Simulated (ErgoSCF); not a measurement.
# UHF/6-311+G(d) run of CH4O (methanol)

What is the energy change on altering one bond length of CH4O (methanol) at UHF/6-311+G*? 

The calculation is run with ErgoSCF 3.8.

4 further runs of the same task are left out: 2 that didn't finish, 2 set aside as unsound or not needed.

**What was measured.**

From NIST CCCBDB, for the gas: dipole moment 1.7 D.

The results are compared with them further down.

### 1 The system as given

CH4O: 6 atoms, total charge 0, spin state singlet. SMILES: `CO`. The shape is that of a PBE0-D4/def2-TZVP optimisation.

Bond lengths: C1–O2 1.409 Å, C1–H3 1.090 Å, C1–H4 1.097 Å, C1–H5 1.097 Å, O2–H6 0.959 Å. Angles: C1–O2–H6 108.5°, O2–C1–H3 107.0°, O2–C1–H4 112.4°, O2–C1–H5 112.4°, H3–C1–H4 108.1°, H3–C1–H5 108.1°, H4–C1–H5 108.6°.

### 2 The energy at UHF/6-311+G(d)

Contents of ergo.in:

```
set_nthreads(1)
molecule_inline Angstrom
C  -0.088400 -0.207400 -0.275700
O  -0.165000 0.316500 1.030100
H  -0.864700 -0.968400 -0.360900
H  0.878800 -0.683600 -0.479200
H  -0.272700 0.554400 -1.043400
H  0.512100 0.988500 1.129100
EOF
basis = "6-311+Gs"
tmpdir = "."
scf.force_unrestricted = 1
scf.max_number_of_iterations = 80
scf.starting_guess_disturbance = 0.1
scf.output_mulliken_pop = 1
spin_polarization = 0
run "HF"
```

On the command line:

```
ergo ergo.in
```

Output:

```text
[...]
INSC SCF_general constructor, number of basis functions: 56
[...]
INSC Energy   1 =        -51.13641056427
[...]
INDE PURIFICATION CONVERGED after 45 iterations
[...]
INDE PURIFICATION CONVERGED after 41 iterations
[...]
INDE PURIFICATION CONVERGED after 33 iterations
[...]
INDE E(LUMO) - E(HOMO) <=          0.62574862229 =         17.02748753550 eV
[...]
INSC Energy  20 =       -115.06746832470  ( diff     -0.000000000003809 )
[...]
RESC CONVERGED after  20 iterations.
RESC FINAL ENERGY:       -115.06746832470
RESC FINAL <S2> =          0.00000000000
[...]
INSC SCF: dipole_moment_x [atomic units] =       0.53173498
INSC SCF: dipole_moment_y [atomic units] =       0.23199450
INSC SCF: dipole_moment_z [atomic units] =      -0.57111713
[...]
```

Run time: 19 s. Hardware: 1 thread of Arm Neoverse N1, shared host.

### 3 The distorted shape at the same level

Contents of input.ego:

```
# HF on CH4O
set_nthreads(1)
molecule_inline Angstrom
C     -0.049616    -0.169381    -0.271443
O     -0.126216     0.354519     1.034357
H     -0.864700    -0.968400    -0.360900
H      0.917584    -0.645581    -0.474943
H     -0.233916     0.592419    -1.039143
H      0.550884     1.026519     1.133357
EOF
scf.starting_guess_disturbance = 0.1
scf.output_mulliken_pop = 1
scf.force_unrestricted = 1
tmpdir = "."
basis = "6-311+Gs"
scf.max_number_of_iterations = 80
run "HF"
```

On the command line:

```
ergo input.ego
```

Output:

```text
[...]
INSC SCF_general constructor, number of basis functions: 56
[...]
INSC Energy   1 =        -51.11232565881
[...]
INDE PURIFICATION CONVERGED after 45 iterations
[...]
INDE PURIFICATION CONVERGED after 41 iterations
[...]
INDE PURIFICATION CONVERGED after 33 iterations
[...]
INDE E(LUMO) - E(HOMO) <=          0.62423605384 =         16.98632845088 eV
[...]
INSC Energy  20 =       -115.06501669080  ( diff     -0.000000000004206 )
[...]
RESC CONVERGED after  20 iterations.
RESC FINAL ENERGY:       -115.06501669080
RESC FINAL <S2> =          0.00000000000
[...]
INSC SCF: dipole_moment_x [atomic units] =       0.54518300
INSC SCF: dipole_moment_y [atomic units] =       0.24672259
INSC SCF: dipole_moment_z [atomic units] =      -0.56624146
[...]
```

It took 19 s on 1 thread of Arm Neoverse N1, shared host.

### 4 What came out

At UHF/6-311+G*:

| quantity | value |
| --- | --- |
| first shape: total energy | -115.06747 Eh |
| first shape: dipole moment | 2.07 D |
| distorted shape: total energy | -115.06502 Eh |
| distorted shape: dipole moment | 2.09 D |
| energy change with the C1–H3 bond stretched from 1.090 to 1.145 Å | 0.067 eV |

**Reading.** With the C1–H3 bond stretched from 1.090 to 1.145 Å the energy rises by 0.07 eV (1.5 kcal/mol). The first shape isn't relaxed at this level, so the change isn't measured from a minimum. Mulliken charges (first shape) run from -0.53 on C1 to +0.37 on H6; in a basis this large or diffuse they mean little. The measured dipole moment is 1.70 D (NIST CCCBDB); the computed value is 0.37 D (22 %) too high.
